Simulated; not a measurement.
# CHB (triplet): the correlation ladder at distance B1–C2 = 1.079 Å, cc-pVDZ

Aim: climb from Hartree-Fock through coupled cluster and multireference methods for CHB (triplet) at one geometry and basis, and see what each rung misses.

The runs use an electronic-structure code, Gaussian basis; cc-pVDZ, core rule «outside noble gas», up to 2 orbitals frozen.

The runs, in order: UHF; CCSD(T) on ROHF; CCSD(T) on UHF; BCCD(T) on ROHF; CISD; CCSDT(Q) on ROHF; CCSDT(Q) on UHF; CASSCF and MRCISD+Q, 4 electrons in 4 orbitals; CASSCF and NEVPT2, 4 electrons in 4 orbitals; CASSCF and MRCISD+Q, 8 electrons in 9 orbitals; CASSCF and NEVPT2, 8 electrons in 9 orbitals.

12 further runs of the same task are left out: 1 for a known fault of the program, 8 that didn't finish, 3 set aside as unsound or not needed.

## 1. The system

The geometry derives from a PBE0/def2-TZVP stationary point (not a proven minimum). One bond is set to the value named and the two fragments are kept rigid.

3 atoms, charge 0, spin multiplicity 3.

Atoms are counted from 1 here; the program's logs count them from 0.

Bond lengths: B1–C2 1.079 Å, C2–H3 1.071 Å. Angles: B1–C2–H3 180.0°.

Coordinates:

```
B     0.0000    0.0000    1.0763
C     0.0000    0.0000   -0.0027
H     0.0000    0.0000   -1.0735
```

In the tables R marks a restricted open-shell determinant and U an unrestricted one; 'valence' is the active space of 8 electrons in 9 orbitals; 'pair' is the active space of 4 electrons in 4 orbitals; energies count from the table's Hartree-Fock row.

## 2. UHF

in.yaml reads:

```yaml
crystal:
  periodic: [false, false, false]
  atoms:
    - {symbol: B, position_ang: [0.000000, 0.000000, 1.076267]}
    - {symbol: C, position_ang: [0.000000, 0.000000, -0.002733]}
    - {symbol: H, position_ang: [0.000000, 0.000000, -1.073535]}
basis:
  gaussian: {orbitals: cc-pVDZ}
magnetization: {spin_polarized: true, initial_magnetization: 2}
hamiltonian: {xc: hf}
output: {orbitals: {seedname: orbitals}}
```

Started as:

```bash
> dft run in.yaml --threads 1 --pin off --events-out ev --progress --plain --max-ram 2393MiB
```

Standard output:

```text
Functional definition: HF
  name "HF"
  cite "Fock, Z. Phys. 61, 126 (1930) doi:10.1007/BF01340294"
  parent pbe
  exchange = exact_x
  correlation = 0
308 factors; integrals over basis functions are off by at most 1.4e-3 eV
mean field evaluation 1: about -1707.6727 eV, gradient 1.6e1 eV
mean field evaluation 2: about -1707.6755 eV, gradient 1.6e1 eV
mean field evaluation 4: about -1709.3119 eV, gradient 2.0e0 eV
mean field evaluation 8: about -1709.3909 eV, gradient 7.5e-2 eV
mean field evaluation 16: about -1709.3127 eV, gradient 2.0e0 eV
mean field -1709.39109223 eV, -62.8189639725 hartree, gradient 1.5e-5 eV, S^2 2.013421; 0 other end points of the search recorded, 0 dependent functions left out
reference -1709.39109223 eV, -62.8189639725 hartree; 7, 5 occupied and 26, 28 virtual orbitals, 308 factors
Total energy: -1709.39109223 eV, -62.8189639725 hartree
```

It took 0.12 s on 1 thread of Arm Neoverse V2, shared host.

From the report: ⟨S²⟩ of the determinant 2.013 (pure triplet: 2.00).

## 3. CCSD(T) on ROHF

Edit in.yaml of step 2 so:

```diff
@@ -8,4 +8,3 @@
   gaussian: {orbitals: cc-pVDZ}
-magnetization: {spin_polarized: true, initial_magnetization: 2}
-hamiltonian: {xc: hf}
-output: {orbitals: {seedname: orbitals}}
+magnetization: {spin_polarized: false, initial_magnetization: 2}
+correlation: {method: ccsd_t, electrons: outside_noble_gas}
```

The command is unchanged.

Standard output, shortened:

```text
Functional definition: HF
  name "HF"
  cite "Fock, Z. Phys. 61, 126 (1930) doi:10.1007/BF01340294"
  parent pbe
[...]
308 factors; integrals over basis functions are off by at most 1.4e-3 eV
[...]
mean field -1709.30044375 eV, -62.8156327025 hartree, gradient 1.3e-6 eV, S^2 2.000000; 3 other end points of the search recorded, 0 dependent functions left out
determinant -1709.30044375 eV, -62.8156327025 hartree, with singles and doubles -1713.81655188 eV, -62.9815966151 hartree
determinant -1706.10936077 eV, -62.6983625658 hartree, with singles and doubles -1710.63764853 eV, -62.8647740716 hartree
2 core orbitals not correlated: weight in the atoms' cores, before any rotation towards them, 1.000 or more for the frozen orbitals, at most 0.000 for the correlated occupied ones
reference -1709.30044375 eV, -62.8156327025 hartree; 5, 3 occupied and 26, 28 virtual orbitals, 308 factors
second order -3.84796000 eV of doubles, -0.05234859 eV of singles
cycle   1  -4.51620229 eV  change   -9.4e-5 eV  update   3.6e-4
[...]
cycle   6  -4.51634499 eV  change   -4.5e-6 eV  update   2.1e-6
perturbative correction -0.12150965 eV, -0.0044653974 hartree
Total energy: -1713.93829840 eV, -62.9860707171 hartree
```

Run time: 0.54 s. Hardware: 1 thread of Arm Neoverse V2, shared host.

From the report: correlation -4.6379 eV; T1 0.016; largest double amplitude 0.05.

## 4. CCSD(T) on UHF

Edit in.yaml of step 3 so:

```diff
@@ -8,3 +8,3 @@
   gaussian: {orbitals: cc-pVDZ}
-magnetization: {spin_polarized: false, initial_magnetization: 2}
+magnetization: {spin_polarized: true, initial_magnetization: 2}
 correlation: {method: ccsd_t, electrons: outside_noble_gas}
```

Launched as before.

Standard output, shortened:

```text
Functional definition: HF
  name "HF"
  cite "Fock, Z. Phys. 61, 126 (1930) doi:10.1007/BF01340294"
  parent pbe
[...]
308 factors; integrals over basis functions are off by at most 1.4e-3 eV
[...]
mean field -1709.39109223 eV, -62.8189639725 hartree, gradient 9.6e-6 eV, S^2 2.013421; 3 other end points of the search recorded, 0 dependent functions left out
determinant -1709.39109223 eV, -62.8189639725 hartree, with singles and doubles -1713.81829262 eV, -62.9816605859 hartree
determinant -1706.24376059 eV, -62.7033016680 hartree, with singles and doubles -1710.64114273 eV, -62.8649024811 hartree
2 core orbitals not correlated: weight in the atoms' cores, before any rotation towards them, 1.000 or more for the frozen orbitals, at most 0.000 for the correlated occupied ones
reference -1709.39109223 eV, -62.8189639725 hartree; 5, 3 occupied and 26, 28 virtual orbitals, 308 factors
second order -3.80387952 eV of doubles, -0.00000000 eV of singles
cycle   1  -4.42724939 eV  change   -4.9e-5 eV  update   4.0e-4
[...]
cycle   6  -4.42736550 eV  change   -6.8e-6 eV  update   2.5e-6
perturbative correction -0.12020954 eV, -0.0044176190 hartree
Total energy: -1713.93866726 eV, -62.9860842726 hartree
```

Wall time 0.57 s (1 thread of Arm Neoverse V2, shared host).

From the report: ⟨S²⟩ of the determinant 2.013 (pure triplet: 2.00); correlation -4.5476 eV; T1 0.013; largest double amplitude 0.05.

## 5. BCCD(T) on ROHF

Edit in.yaml of step 4 so:

```diff
@@ -8,3 +8,3 @@
   gaussian: {orbitals: cc-pVDZ}
-magnetization: {spin_polarized: true, initial_magnetization: 2}
-correlation: {method: ccsd_t, electrons: outside_noble_gas}
+magnetization: {spin_polarized: false, initial_magnetization: 2}
+correlation: {method: bccd_t, electrons: outside_noble_gas}
```

Launched as before.

Standard output, shortened:

```text
Functional definition: HF
  name "HF"
  cite "Fock, Z. Phys. 61, 126 (1930) doi:10.1007/BF01340294"
  parent pbe
[...]
308 factors; integrals over basis functions are off by at most 1.4e-3 eV
[...]
mean field -1709.30044375 eV, -62.8156327025 hartree, gradient 1.3e-6 eV, S^2 2.000000; 3 other end points of the search recorded, 0 dependent functions left out
determinant -1709.30044375 eV, -62.8156327025 hartree, with singles and doubles -1713.81655188 eV, -62.9815966151 hartree
determinant -1706.10936077 eV, -62.6983625658 hartree, with singles and doubles -1710.63764853 eV, -62.8647740716 hartree
2 core orbitals not correlated: weight in the atoms' cores, before any rotation towards them, 1.000 or more for the frozen orbitals, at most 0.000 for the correlated occupied ones
reference -1709.30044375 eV, -62.8156327025 hartree; 5, 3 occupied and 26, 28 virtual orbitals, 308 factors
second order -3.84796000 eV of doubles, -0.05234859 eV of singles
cycle   1  -4.51385802 eV  change    2.3e-3 eV  update   3.1e-3
[...]
cycle   7  -4.51349823 eV  change   -2.1e-6 eV  update   6.9e-6
perturbative correction -0.12395270 eV, -0.0045551778 hartree
Total energy: -1713.93789468 eV, -62.9860558808 hartree
```

Wall time 0.66 s (1 thread of Arm Neoverse V2, shared host).

From the report: correlation -4.6375 eV; largest double amplitude 0.05.

## 6. CISD

Edit in.yaml of step 5 so:

```diff
@@ -9,2 +9,2 @@
 magnetization: {spin_polarized: false, initial_magnetization: 2}
-correlation: {method: bccd_t, electrons: outside_noble_gas}
+correlation: {active_space: {ras: {orbitals: [3, 2, 26], electrons: 8, max_holes: 2, max_particles: 2}, fixed_orbitals: true}}
```

Same command.

Standard output:

```text
Functional definition: HF
  name "HF"
  cite "Fock, Z. Phys. 61, 126 (1930) doi:10.1007/BF01340294"
  parent pbe
  exchange = exact_x
  correlation = 0
308 factors; integrals over basis functions are off by at most 1.4e-3 eV
mean field evaluation 1: about -1707.7159 eV, gradient 1.9e1 eV
mean field evaluation 2: about -1707.7186 eV, gradient 1.9e1 eV
mean field evaluation 4: about -1709.2761 eV, gradient 2.0e0 eV
mean field evaluation 8: about -1709.3004 eV, gradient 6.9e-5 eV
mean field evaluation 16: about -1709.3004 eV, gradient 8.5e-5 eV
mean field -1709.30044375 eV, -62.8156327025 hartree, gradient 1.3e-6 eV, S^2 2.000000; 2 other end points of the search recorded, 0 dependent functions left out
reference -1709.30044375 eV, -62.8156327025 hartree; 7, 5 occupied and 26, 28 virtual orbitals, 308 factors
state -1713.63746511 eV, -62.9750152977 hartree
Total energy: -1713.63746511 eV, -62.9750152977 hartree
```

Run time: 0.69 s. Hardware: 1 thread of Arm Neoverse V2, shared host.

From the report: 14,712 determinants.

## 7. CCSDT(Q) on ROHF

Edit in.yaml of step 6 so:

```diff
@@ -9,2 +9,2 @@
 magnetization: {spin_polarized: false, initial_magnetization: 2}
-correlation: {active_space: {ras: {orbitals: [3, 2, 26], electrons: 8, max_holes: 2, max_particles: 2}, fixed_orbitals: true}}
+correlation: {method: ccsdt_q, electrons: outside_noble_gas}
```

The command is unchanged.

Standard output, shortened:

```text
Functional definition: HF
  name "HF"
  cite "Fock, Z. Phys. 61, 126 (1930) doi:10.1007/BF01340294"
  parent pbe
[...]
574 factors; integrals over basis functions are off by at most 1.4e-7 eV
[...]
mean field -1709.30047101 eV, -62.8156337040 hartree, gradient 1.3e-6 eV, S^2 2.000000; 3 other end points of the search recorded, 0 dependent functions left out
determinant -1709.30047101 eV, -62.8156337040 hartree, with singles and doubles -1713.81657739 eV, -62.9815975525 hartree
determinant -1706.10938588 eV, -62.6983634885 hartree, with singles and doubles -1710.63767221 eV, -62.8647749419 hartree
2 core orbitals not correlated: weight in the atoms' cores, before any rotation towards them, 1.000 or more for the frozen orbitals, at most 0.000 for the correlated occupied ones
reference -1709.30047101 eV, -62.8156337040 hartree; 5, 3 occupied and 26, 28 virtual orbitals, 574 factors
second order -3.84796898 eV of doubles, -0.05234869 eV of singles
cycle   1  -4.34705928 eV  change   -4.5e-1 eV  update   5.4e-2
[...]
cycle  15  -4.65741998 eV  change    5.2e-7 eV  update   5.5e-7
perturbative correction -0.00656642 eV, -0.0002413113 hartree
Total energy: -1713.96445740 eV, -62.9870320428 hartree
```

Wall time 4.6 s (1 thread of Arm Neoverse V2, shared host).

From the report: correlation -4.6640 eV; T1 0.016; largest double amplitude 0.06.

## 8. CCSDT(Q) on UHF

Edit in.yaml of step 7 so:

```diff
@@ -8,3 +8,3 @@
   gaussian: {orbitals: cc-pVDZ}
-magnetization: {spin_polarized: false, initial_magnetization: 2}
+magnetization: {spin_polarized: true, initial_magnetization: 2}
 correlation: {method: ccsdt_q, electrons: outside_noble_gas}
```

The command is unchanged.

Standard output, shortened:

```text
Functional definition: HF
  name "HF"
  cite "Fock, Z. Phys. 61, 126 (1930) doi:10.1007/BF01340294"
  parent pbe
[...]
574 factors; integrals over basis functions are off by at most 1.4e-7 eV
[...]
mean field -1709.39111966 eV, -62.8189649807 hartree, gradient 9.7e-6 eV, S^2 2.013421; 3 other end points of the search recorded, 0 dependent functions left out
determinant -1709.39111966 eV, -62.8189649807 hartree, with singles and doubles -1713.81831770 eV, -62.9816615078 hartree
determinant -1706.24378555 eV, -62.7033025855 hartree, with singles and doubles -1710.64116620 eV, -62.8649033437 hartree
2 core orbitals not correlated: weight in the atoms' cores, before any rotation towards them, 1.000 or more for the frozen orbitals, at most 0.000 for the correlated occupied ones
reference -1709.39111966 eV, -62.8189649807 hartree; 5, 3 occupied and 26, 28 virtual orbitals, 574 factors
second order -3.80388831 eV of doubles, -0.00000000 eV of singles
cycle   1  -4.24900371 eV  change   -4.5e-1 eV  update   5.4e-2
[...]
cycle  15  -4.56730031 eV  change    9.2e-7 eV  update   7.4e-7
perturbative correction -0.00663137 eV, -0.0002436983 hartree
Total energy: -1713.96505134 eV, -62.9870538696 hartree
```

Run time: 4.2 s. Hardware: 1 thread of Arm Neoverse V2, shared host.

From the report: ⟨S²⟩ of the determinant 2.013 (pure triplet: 2.00); correlation -4.5739 eV; T1 0.013; largest double amplitude 0.06.

(Part 1 of 2 ends here.)
